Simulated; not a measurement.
With DFT-PBEsol with PAW potentials, CuCl in the zinc blende structure (F-43m) relaxes to a = 5.290 Å. Cu has 4 nearest neighbours from 2.29 Å (tetrahedral); Cl has 4 nearest neighbours from 2.29 Å (tetrahedral). Its formation energy from the elements is -0.37 eV/atom, with no fitted shifts.

It is gapped at this level: 0.55 eV (direct). The valence maximum lies at Γ and the conduction minimum at Γ. HSE06 on the same cell gives 2.46 eV. The electron mass is 0.20 mₑ (isotropic).

The bulk modulus is 62.7 GPa. The relaxed-ion elastic constants in GPa are C11 = 71.2, C12 = 58.5, C44 = 15.9. The elastic constants imply a Debye temperature near 201 K. Perturbation theory gives ε∞ = 5.59. Born charges are Cu +1.05, Cl -1.05 e.

Measured, for comparison: gap (eV) 3.39 [0 K or low temperature; 2 K; as given in arXiv:1206.3780] against 0.55; HSE06 2.46; a (Å) 5.409 [0 K or low temperature; extrapolated to low temperature; as given in arXiv:1206.3780] against 5.290; B₀ (GPa) 38.1 [temperature not stated; as given in Abhijith M. Gopakumar, M. K. Gupta, R. Mittal et al., Physical Chemistry Chemical Physics (2017), arXiv:1612.07068] against 62.7. The calculation is for a static lattice.

The PBEsol relaxation kept the symmetry of its start. The run is not spin-polarised. The references are the lowest solids computed at this level, not always the standard phases (solids in place of the gases).

Potentials: the later of the program's two PAW sets.
